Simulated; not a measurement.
Rock-salt RbI was calculated with r²SCAN (plane waves, PAW).

Settings: plane-wave cutoff 560 eV, 8×8×8 k mesh, Fermi–Dirac smearing 0.01 eV, scalar-relativistic PAW data made under PBE.

Pressure at four volumes; x = ln(V/50.659 Å³). One pressure is withheld.

```json
[
 {"V (Å³/atom)": "47.620", "x": "-0.0619", "P (GPa)": "0.797"},
 {"V (Å³/atom)": "50.659", "x": "0.0000", "P (GPa)": "-0.001"},
 {"V (Å³/atom)": "52.686", "x": "0.0392", "P (GPa)": "-0.392"},
 {"V (Å³/atom)": "53.699", "x": "0.0583", "P (GPa)": "?"}
]
```

Problem. Pass a parabola P(x) through the three rows shown, estimate the bulk modulus and its pressure derivative near zero pressure, and predict the withheld pressure.

Solution. Slopes between the rows: (-0.001 − (0.797))/(0.0000 − (-0.0619)) = -12.89 and (-0.392 − (-0.001))/(0.0392 − (0.0000)) = -9.97 GPa. Their difference over the span 0.1011 is c = 2.92/0.1011 = 28.9 GPa, so P(x) = 0.797 + (-12.89)(x − (-0.0619)) + 28.9 (x − (-0.0619))(x − (0.0000)). At the middle row B = −dP/dx = −[-12.89 + 28.9 × 0.0619] = 11.1 GPa, and B′ = dB/dP = 2c/B = 5.2. At x = 0.0583 the parabola gives -0.550 GPa; the run gives -0.554 GPa. The Birch–Murnaghan fit to the energies at all volumes has B0 = 11.0 GPa and B′ = 5.1.

Measured, for comparison: bulk modulus 13.1 GPa (4 K, not corrected to a static lattice; as tabulated in Doll and Stoll (1998), arXiv:cond-mat/9801031). Computed less measured: bulk modulus -16 %.

Spin–orbit coupling is not included.

The program is an electronic-structure code.
